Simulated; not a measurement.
## Static dielectric constant of zinc-blende AlP: levels of theory against measurement

Reference value: 9.6 (measured, temperature not stated, not corrected to a static lattice; as tabulated in Yamaguchi and Ishii (2022), arXiv:2203.10441).

What do LDA, PBE, PBEsol, RPBE, PBE-D3(BJ) give, and how far is each from the reference?


| level (code) | value | cell (Å³/atom) | difference (%) |
|---|---|---|---|
| LDA | 10.5 | 20.05 | +9.4 |
| PBE | 10.4 | 20.88 | +8.3 |
| PBEsol | 10.5 | 20.46 | +9.4 |
| RPBE | 10.3 | 21.29 | +7.3 |
| PBE-D3(BJ) | 10.2 | 20.26 | +6.2 |

Once the reference is moved by up to 3.0 % (a margin picked here for doubts on the reference and the settings, and for temperature and zero-point motion) and values within 1.7 % count as equal, the nearest can be PBE-D3(BJ) (+6.2 %) or RPBE (+7.3 %). By the same margin the farthest can be PBEsol (+9.4 %), LDA (+9.4 %) or PBE (+8.3 %). Within 20 %: LDA, PBE, PBEsol, RPBE, PBE-D3(BJ). All 5 levels lie above the reference.

The reference isn't brought to a static lattice, while the calculations are for one, so the differences are not the levels' errors alone.  PBE-D3(BJ): the dispersion coefficients are held fixed in the derivatives. Each level is taken at its own relaxed cell. The program's density-functional and Hartree–Fock values are scalar-relativistic unless marked +SOC, with PAW data made under PBE.

Differences are worked out from the printed values.

The program is a quantum-chemistry and plane-wave code.
